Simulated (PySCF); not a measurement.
# methylcyclopentane (C6H12): NMR shifts, electronic excitations and K edges in gas and solvents, part 2 of 2

PySCF 2.14.0. Atoms count from 0. The steps go on from the part before.

### Step 7. TDDFT and polarisability: wB97X-D/def2-SVPD

The job: settings as JSON, then the geometry in Å.

```
{"job": {"kind": "uv", "xc": "wB97X-D", "basis": "def2-SVPD", "dynamic": true, "nstates": 6, "ntriplets": 0}, "charge": 0, "multiplicity": 1}
C      2.024314     0.546398    -0.179672
C      0.640640     0.119889     0.271952
C     -0.478647     1.112486    -0.049553
C     -1.779571     0.314347     0.125587
C     -1.379586    -1.174155    -0.029234
C      0.114120    -1.164033    -0.370555
H      2.334845     1.487519     0.300663
H      2.047151     0.706239    -1.270876
H      2.781191    -0.216608     0.060677
H      0.654785    -0.033600     1.368596
H     -0.439222     2.021886     0.570276
H     -0.367039     1.437546    -1.099342
H     -2.544792     0.619001    -0.604189
H     -2.215805     0.494161     1.120385
H     -1.546188    -1.713810     0.916382
H     -1.977320    -1.695545    -0.791933
H      0.260133    -1.098008    -1.463914
H      0.643894    -2.067973    -0.030905
```

With the program's defaults for keys left out, this is: TDDFT wB97X-D/def2-SVPD, vertical, gas phase, core orbitals frozen in the response.

What it wrote:

```text
coarse grid: 13960 points
cycle   1  E = -235.5801479294  dE =  7.092e-01  |g| = 2.442e-01  |ddm| = 6.196e+00
cycle   2  E = -235.5917940752  dE = -1.165e-02  |g| = 1.651e-01  |ddm| = 8.133e-01
cycle   3  E = -235.5986621321  dE = -6.868e-03  |g| = 3.075e-02  |ddm| = 3.276e-01
cycle   4  E = -235.5989134804  dE = -2.513e-04  |g| = 9.374e-03  |ddm| = 9.189e-02
cycle   5  E = -235.5989346450  dE = -2.116e-05  |g| = 1.593e-03  |ddm| = 2.244e-02
cycle   6  E = -235.5989354029  dE = -7.579e-07  |g| = 2.929e-04  |ddm| = 5.312e-03
final grid: 131712 points
cycle   7  E = -235.6396260152  dE = -1.072e-04  |g| = 3.296e-03  |ddm| = 1.990e-01
cycle   8  E = -235.6396286423  dE = -2.627e-06  |g| = 2.275e-03  |ddm| = 2.326e-02
cycle   9  E = -235.6396298673  dE = -1.225e-06  |g| = 4.212e-04  |ddm| = 6.199e-03
cycle  10  E = -235.6396299310  dE = -6.377e-08  |g| = 1.257e-04  |ddm| = 2.337e-03
cycle  11  E = -235.6396299351  dE = -4.078e-09  |g| = 2.721e-05  |ddm| = 2.894e-04
cycle  12  E = -235.6396299354  dE = -2.772e-10  |g| = 4.817e-06  |ddm| = 1.251e-04
converged SCF energy = -235.6396299354

Static polarisability (au): isotropic 70.359, principal 62.827 70.533 77.717

Singlet excitations
state   eV       nm        f      main configurations
  1   8.7178    142.2   0.00021   H->L 0.65, H->L+1 0.15
  2   8.8905    139.5   0.00047   H-1->L 0.71, H-2->L 0.14
  3   8.9611    138.4   0.02306   H-2->L 0.61, H-1->L 0.14, H->L 0.13
  4   9.4047    131.8   0.00513   H-3->L 0.35, H-4->L 0.20, H-2->L+3 0.09
  5   9.4467    131.2   0.05815   H->L+2 0.44, H-5->L 0.21, H-2->L+1 0.09
  6   9.4876    130.7   0.02122   H-3->L 0.32, H-1->L+2 0.19, H->L+3 0.12
```

Run time: 87 s. Hardware: 1 thread, shared host.

The orbitals next to the gap, with their largest atomic shares:

| orbital | eV | atoms |
| --- | --- | --- |
| HOMO−3 | -11.21 | C0 23 %, C1 22 %, C4 10 % |
| HOMO−2 | -10.71 | C2 15 %, C5 15 %, C1 14 % |
| HOMO−1 | -10.67 | C1 23 %, C5 17 %, H9 11 % |
| HOMO | -10.57 | C3 16 %, C4 13 %, C2 12 % |
| LUMO | 2.44 | C0 12 %, C2 9 %, C5 9 % |
| LUMO+1 | 2.91 | C0 18 %, C4 10 %, C3 9 % |
| LUMO+2 | 3.12 | H9 20 %, H16 10 %, H11 10 % |

With each of the 6 states as a Gaussian band of 0.4 eV half-width at 1/e, the curve within the window shown has maxima at 132 nm (ε 3,600) L/(mol cm). Beyond the last state computed it falls off for lack of states. The curve at chosen wavelengths:

| nm | ε (L/mol/cm) |
| --- | --- |
| 127 | 1725 |
| 128 | 2295 |
| 129 | 2838 |
| 130 | 3278 |
| 131 | 3555 |
| 132 | 3640 |
| 133 | 3544 |
| 134 | 3306 |
| 135 | 2980 |
| 136 | 2617 |
| 137 | 2256 |
| 138 | 1920 |
| 139 | 1618 |
| 141 | 1107 |
| 142 | 893 |
| 143 | 703 |
| 144 | 540 |
| 145 | 402 |
| 146 | 291 |
| 147 | 204 |
| 148 | 138 |
| 149 | 91 |
| 150 | 58 |
| 151 | 36 |
| 152 | 22 |
| 153 | 13 |

Further results of this job:

| property | computed | measured |
| --- | --- | --- |
| dipole moment (D) | 0.09 | 0.00 |
| polarisability (Å³) | 10.43 | – |
| HOMO–LUMO gap (eV) | 13.01 | – |
| −ε(HOMO) (eV) | 10.57 | – |
| C6 with itself (au) | 2228 | – |

Measured: unstated (gas or solution; conformer average); Muller, Mokrushina, Arlt, J. Chem. Eng. Data 57 (2012) 1231, supporting information.

### Step 8. Excited states and response: wB97X-D/def2-SVPD in chloroform

The job, as its differences from that of step 7:

```diff
@@ -1,2 +1,2 @@
-{"job": {"kind": "uv", "xc": "wB97X-D", "basis": "def2-SVPD", "dynamic": true, "nstates": 6, "ntriplets": 0}, "charge": 0, "multiplicity": 1}
+{"job": {"kind": "uv", "xc": "wB97X-D", "basis": "def2-SVPD", "solvent": "chloroform", "nstates": 6, "ntriplets": 0}, "charge": 0, "multiplicity": 1}
 C      2.024314     0.546398    -0.179672
```

Level: TDDFT wB97X-D/def2-SVPD, vertical, IEF-PCM chloroform (non-equilibrium linear response), core orbitals frozen in the response.

What it wrote:

```text
coarse grid: 13960 points
cycle   1  E = -235.5814342903  dE =  7.084e-01  |g| = 2.402e-01  |ddm| = 6.194e+00
cycle   2  E = -235.5932323412  dE = -1.180e-02  |g| = 1.558e-01  |ddm| = 8.276e-01
cycle   3  E = -235.5993556060  dE = -6.123e-03  |g| = 2.930e-02  |ddm| = 3.185e-01
cycle   4  E = -235.5995899795  dE = -2.344e-04  |g| = 8.196e-03  |ddm| = 8.430e-02
cycle   5  E = -235.5996062053  dE = -1.623e-05  |g| = 1.517e-03  |ddm| = 1.965e-02
cycle   6  E = -235.5996069023  dE = -6.970e-07  |g| = 2.525e-04  |ddm| = 5.371e-03
final grid: 131712 points
cycle   7  E = -235.6402875706  dE = -1.072e-04  |g| = 3.264e-03  |ddm| = 1.989e-01
cycle   8  E = -235.6402902682  dE = -2.698e-06  |g| = 2.160e-03  |ddm| = 2.338e-02
cycle   9  E = -235.6402913747  dE = -1.106e-06  |g| = 4.113e-04  |ddm| = 5.959e-03
cycle  10  E = -235.6402914376  dE = -6.295e-08  |g| = 1.120e-04  |ddm| = 2.381e-03
cycle  11  E = -235.6402914409  dE = -3.324e-09  |g| = 2.779e-05  |ddm| = 2.785e-04
cycle  12  E = -235.6402914412  dE = -2.970e-10  |g| = 4.800e-06  |ddm| = 1.315e-04
converged SCF energy = -235.6402914412

Static polarisability (au): isotropic 87.471, principal 80.627 88.131 93.654

Singlet excitations
state   eV       nm        f      main configurations
  1   8.6894    142.7   0.00008   H->L 0.62, H->L+1 0.17
  2   8.8613    139.9   0.00036   H-1->L 0.72, H-2->L 0.11
  3   8.9617    138.3   0.03632   H-2->L 0.62, H->L 0.14, H-1->L 0.12
  4   9.3726    132.3   0.01024   H-1->L+2 0.17, H-3->L 0.15, H->L+3 0.15
  5   9.4228    131.6   0.06780   H->L+2 0.44, H-5->L 0.15, H-2->L+1 0.10
  6   9.4578    131.1   0.08602   H-3->L 0.28, H-1->L+2 0.27, H-4->L 0.09
```

Wall time 74 s (1 thread, shared host).

Key values: HOMO -10.47 eV, LUMO 2.54 eV; lowest singlet 8.69 eV.

### Step 9. Ultraviolet spectrum: wB97X-D/def2-SVPD in water

The job, as its differences from that of step 8:

```diff
@@ -1,2 +1,2 @@
-{"job": {"kind": "uv", "xc": "wB97X-D", "basis": "def2-SVPD", "solvent": "chloroform", "nstates": 6, "ntriplets": 0}, "charge": 0, "multiplicity": 1}
+{"job": {"kind": "uv", "xc": "wB97X-D", "basis": "def2-SVPD", "solvent": "water", "nstates": 6, "ntriplets": 0}, "charge": 0, "multiplicity": 1}
 C      2.024314     0.546398    -0.179672
```

With the program's defaults for keys left out, this is: TDDFT wB97X-D/def2-SVPD, vertical, IEF-PCM water (non-equilibrium linear response), core orbitals frozen in the response.

What it wrote:

```text
coarse grid: 13960 points
cycle   1  E = -235.5819420862  dE =  7.080e-01  |g| = 2.387e-01  |ddm| = 6.194e+00
cycle   2  E = -235.5938061639  dE = -1.186e-02  |g| = 1.521e-01  |ddm| = 8.356e-01
cycle   3  E = -235.5996479561  dE = -5.842e-03  |g| = 2.867e-02  |ddm| = 3.160e-01
cycle   4  E = -235.5998753859  dE = -2.274e-04  |g| = 7.683e-03  |ddm| = 8.151e-02
cycle   5  E = -235.5998896815  dE = -1.430e-05  |g| = 1.487e-03  |ddm| = 1.854e-02
cycle   6  E = -235.5998903551  dE = -6.736e-07  |g| = 2.400e-04  |ddm| = 5.420e-03
final grid: 131712 points
cycle   7  E = -235.6405667622  dE = -1.071e-04  |g| = 3.251e-03  |ddm| = 1.989e-01
cycle   8  E = -235.6405694928  dE = -2.731e-06  |g| = 2.111e-03  |ddm| = 2.350e-02
cycle   9  E = -235.6405705516  dE = -1.059e-06  |g| = 4.080e-04  |ddm| = 5.877e-03
cycle  10  E = -235.6405706146  dE = -6.304e-08  |g| = 1.061e-04  |ddm| = 2.417e-03
cycle  11  E = -235.6405706177  dE = -3.047e-09  |g| = 2.844e-05  |ddm| = 2.833e-04
cycle  12  E = -235.6405706180  dE = -3.193e-10  |g| = 4.994e-06  |ddm| = 1.407e-04
converged SCF energy = -235.6405706180

Static polarisability (au): isotropic 96.713, principal 92.155 97.289 100.693

Singlet excitations
state   eV       nm        f      main configurations
  1   8.7038    142.4   0.00010   H->L 0.62, H->L+1 0.17
  2   8.8753    139.7   0.00039   H-1->L 0.74, H-2->L 0.09
  3   8.9759    138.1   0.03397   H-2->L 0.65, H->L 0.13, H-1->L 0.10
  4   9.3857    132.1   0.00638   H-1->L+2 0.16, H->L+3 0.16, H-3->L 0.16
  5   9.4408    131.3   0.06867   H->L+2 0.42, H-5->L 0.17, H-2->L+1 0.12
  6   9.4732    130.9   0.06466   H-3->L 0.30, H-1->L+2 0.23
```

It took 71 s on 1 thread, shared host.

Key values: HOMO -10.45 eV, LUMO 2.57 eV; lowest singlet 8.70 eV.

### Step 10. Core excitations: BHandHLYP/aug-pcX-1+pcseg-1

The job, as its differences from that of step 9:

```diff
@@ -1,2 +1,2 @@
-{"job": {"kind": "uv", "xc": "wB97X-D", "basis": "def2-SVPD", "solvent": "water", "nstates": 6, "ntriplets": 0}, "charge": 0, "multiplicity": 1}
+{"job": {"kind": "xas", "xc": "BHandHLYP", "basis": {"default": "aug-pcX-1", "H": "pcseg-1"}}, "charge": 0, "multiplicity": 1}
 C      2.024314     0.546398    -0.179672
```

Method: core-valence-separated TDA BHandHLYP/aug-pcX-1 H:pcseg-1, K edges, non-relativistic, gas phase.

What it wrote:

```text
coarse grid: 13960 points
cycle   1  E = -235.6054089176  dE =  6.798e-01  |g| = 3.176e-01  |ddm| = 4.977e+00
cycle   2  E = -235.6231732796  dE = -1.776e-02  |g| = 2.164e-01  |ddm| = 8.631e-01
cycle   3  E = -235.6346063069  dE = -1.143e-02  |g| = 5.409e-02  |ddm| = 4.378e-01
cycle   4  E = -235.6353078304  dE = -7.015e-04  |g| = 1.326e-02  |ddm| = 1.041e-01
cycle   5  E = -235.6353460110  dE = -3.818e-05  |g| = 2.501e-03  |ddm| = 2.002e-02
cycle   6  E = -235.6353475156  dE = -1.505e-06  |g| = 3.446e-04  |ddm| = 3.280e-03
final grid: 131712 points
cycle   7  E = -235.6802531896  dE = -7.912e-05  |g| = 3.348e-03  |ddm| = 8.527e-02
cycle   8  E = -235.6802536542  dE = -4.646e-07  |g| = 2.778e-03  |ddm| = 9.858e-03
cycle   9  E = -235.6802555652  dE = -1.911e-06  |g| = 3.096e-04  |ddm| = 5.046e-03
cycle  10  E = -235.6802555866  dE = -2.134e-08  |g| = 1.158e-04  |ddm| = 7.139e-04
cycle  11  E = -235.6802555896  dE = -3.001e-09  |g| = 1.265e-05  |ddm| = 1.533e-04
cycle  12  E = -235.6802555896  dE = -5.036e-11  |g| = 3.684e-06  |ddm| = 3.625e-05
converged SCF energy = -235.6802555896

C K edge
   eV          f      from atoms
  285.227   0.00933   C0
  285.358   0.00801   C4 C3
  285.366   0.01937   C3 C4
  285.396   0.02690   C2 C5
  285.397   0.00455   C5 C2
  285.557   0.01731   C1
  285.681   0.00288   C3 C4
  285.694   0.03441   C4 C3
  285.738   0.02947   C2
  285.748   0.02746   C5
  285.898   0.02549   C0
  286.002   0.02985   C0
  286.425   0.00486   C5 C2
  286.429   0.00063   C2 C5
  286.475   0.00432   C4
  286.482   0.00384   C3
  286.534   0.00259   C0
  286.551   0.00089   C1
  286.614   0.00343   C2
  286.624   0.00324   C5
  286.647   0.00006   C3
  286.666   0.00006   C4
  286.697   0.00258   C1
  286.832   0.00263   C1
  287.084   0.00598   C2
  287.093   0.00423   C5
  287.124   0.00739   C0
  287.181   0.00429   C0
```

It took 62 s on 1 thread, shared host.

### Step 11. Side by side: NMR shifts

Shifts (ppm) of some atoms, chosen among heavy atoms and hydrogens apart, means over like atoms, with basis size and wall time:

| run | C1 | C2 | C3 | C0 | H12 | H10 | H13 | functions | time |
| --- | --- | --- | --- | --- | --- | --- | --- | --- | --- |
| PBE0/pcSseg-1 in chloroform | 39.0 | 38.3 | 26.2 | 20.5 | 1.62 | 1.58 | 1.56 | 162 | 54 s |
| PBE0/pcSseg-1 in water | 39.3 | 38.4 | 26.4 | 20.6 | 1.61 | 1.58 | 1.56 | 162 | 48 s |
| WP04/pcSseg-1 in chloroform | 41.4 | 39.1 | 29.0 | 21.6 | 1.52 | 1.48 | 1.48 | 162 | 45 s |
| wB97X-D/pcSseg-1 in chloroform | 38.3 | 37.8 | 25.9 | 20.6 | 1.58 | 1.54 | 1.53 | 162 | 58 s |
| measured | 34.8 | 34.8 | 25.4 | – | – | – | – | – | – |

Measured: solution, not stated per compound (mostly CDCl3 or CCl4); Pretsch, Buehlmann, Badertscher, Structure Determination of Organic Compounds, 4th ed. (2009).

### Step 12. Comparing the runs: electronic excitations

Excitations and ground-state properties, with basis size and wall time:

| run | lowest singlet (eV) | brightest (eV) | f | gap (eV) | α (Å³) | μ (D) | functions | time |
| --- | --- | --- | --- | --- | --- | --- | --- | --- |
| wB97X-D/def2-SVPD | 8.72 | 9.45 | 0.058 | 13.01 | 10.43 | 0.09 | 216 | 87 s |
| wB97X-D/def2-SVPD in chloroform | 8.69 | 9.46 | 0.086 | 13.01 | 12.96 | 0.11 | 216 | 74 s |
| wB97X-D/def2-SVPD in water | 8.70 | 9.44 | 0.069 | 13.02 | 14.33 | 0.11 | 216 | 71 s |

The continuum's effect on the ground state:

| solvent | ε | polarisation energy (Eh) | μ (D) |
| --- | --- | --- | --- |
| chloroform | 4.71 | -0.0007 | 0.11 |
| water | 78.36 | -0.0010 | 0.11 |

### Step 13. Summary of results

This closing draws on all 2 parts.

| quantity | value |
| --- | --- |
| rotational constants (main isotopes) | 6.28, 2.94, 2.22 GHz |
| 13C shifts against TMS (PBE0/pcSseg-1, chloroform, means over atoms taken as alike) | 39.0, 38.3, 26.2, 20.5 ppm |
| 1H shifts against TMS (PBE0/pcSseg-1, chloroform, means over atoms taken as alike) | 1.62, 1.58, 1.56, 1.44, 1.03, 0.83 ppm |
| measured, and computed on the same scale | C1 δ 34.8, 39.0; C2 δ 34.8, 38.3; C3 δ 25.4, 26.2 ppm |
| lowest singlet (wB97X-D/def2-SVPD) | 8.72 eV (142 nm), f = 0.000 |
| brightest single state of those computed | state 5, 9.45 eV, f = 0.058 |
| C K edge | first line 285.23 eV, strongest 285.69 eV (f = 0.034) |
| range of the shift of C1 (PBE0/pcSseg-1 runs) | 39.0 to 39.3 ppm |
| range of the lowest singlet | 8.69 to 8.72 eV |

What this shows: Relaxing lowered the energy by 0.060 eV in 17 steps; the close pair that moved most is C3–C4, from 1.529 to 1.549 Å. At PBE0/pcSseg-1: The largest span, 50 ppm, is at C2, C5, where the paramagnetic term is -101 ppm. Against the measured 13C shifts the unscaled results are off by 2.8 ppm on average (signed mean +2.8, 3 signals). Vibration and temperature are missing from the calculation, and it holds one conformer, so part of the miss against the measured shifts is not the functional's. The dipole moment, 0.09 D, compares with 0.00 D measured (one conformer here). Absolute edge energies from this method are off by several eV; spacings are better. At one level, PBE0/pcSseg-1: In ppm, C1 moves most: its shift spreads over 0.3 ppm, from 39.0 (PBE0/pcSseg-1 in chloroform) to 39.3 (PBE0/pcSseg-1 in water). Most of that comes from the computed reference, not from the atom's own shielding. The continuum holds electrostatics alone: no hydrogen bonds to the solvent, and the gas-phase geometry is kept.
